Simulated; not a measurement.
For rock-salt ScN, PBE-D3(BJ) (plane waves, PAW) gives:

- lattice parameter a: 4.471 Å
- bulk modulus B0: 210 GPa

Task: What does B3LYP (VWN-RPA form) (plane waves, PAW) give for the same quantities?

Result: 
- lattice constant a: 4.522 Å (increases by 1.1 %)
- bulk modulus: 207 GPa (decreases by 1.4 %)

For comparison: lattice constant a 4.501 Å (measured, room temperature, no zero-point or thermal correction, our sources range from 4.500 to 4.520; as tabulated in Ekuma et al. (2012), arXiv:1206.4277).

Changes are worked out from the printed values.

Unless a cell is named, each level is at its own relaxed cell (PBE-D3(BJ) 11.17, B3LYP (VWN-RPA form) 11.56 Å³/atom).

The program's density-functional and Hartree–Fock values are scalar-relativistic unless marked +SOC, with PAW data made under PBE.
